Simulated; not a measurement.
CH₃NOS, singlet: at the end structure of a reaction step.

Input (in.yaml):

```yaml
crystal:
  periodic: [false, false, false]
  atoms:
    - {symbol: H, position_ang: [0.956758, -1.458127, -1.634288]}
    - {symbol: O, position_ang: [-0.260832, -1.423642, 0.595918]}
    - {symbol: C, position_ang: [-0.041478, -0.348504, 0.104505]}
    - {symbol: N, position_ang: [-0.394712, 0.834641, 0.653539]}
    - {symbol: S, position_ang: [0.807144, -0.137242, -1.469663]}
    - {symbol: H, position_ang: [-0.876148, 0.819857, 1.535488]}
    - {symbol: H, position_ang: [-0.190732, 1.713018, 0.214402]}
basis:
  gaussian: {orbitals: def2-SVP}
hamiltonian: {xc: pbe, dispersion: d4}
```

Run by:

```bash
dft run in.yaml --threads 2 --pin off --events-out ev --progress --plain --max-ram 4352MiB
```

Output of the program:

```
Functional definition: PBE
  name "PBE"
  cite "Perdew, Burke & Ernzerhof, Phys. Rev. Lett. 77, 3865 (1996) doi:10.1103/PhysRevLett.77.3865"
  parent pbe
  parameter kappa = 0.804
  parameter beta = 0.06672455060314922
  exchange = pbe_x(kappa = kappa, mu = beta*pi^2/3)
  correlation = pbe_c(beta = beta)
852 factors; their error is unknown
mean field evaluation 1: about -15433.8840 eV, gradient 6.5e1 eV
mean field evaluation 2: about -15376.9979 eV, gradient 1.6e2 eV
mean field evaluation 4: about -15441.7559 eV, gradient 1.5e1 eV
mean field evaluation 8: about -15442.1988 eV, gradient 1.2e-1 eV
mean field evaluation 16: about -15442.1537 eV, gradient 2.9e-4 eV
mean field -15442.15371430 eV, -567.4886819328 hartree, gradient 1.8e-5 eV, S^2 0.000000; 0 other end points of the search recorded, 0 dependent functions left out
reference -15442.15373850 eV, -567.4886828222 hartree; 20, 20 occupied and 55, 55 virtual orbitals, 852 factors
Total energy: -15442.28286506 eV, -567.4934281358 hartree
```

Hardware: 2 CPU threads of an Intel Xeon 6975P-C, shared host. Wall time about 0.45 s.
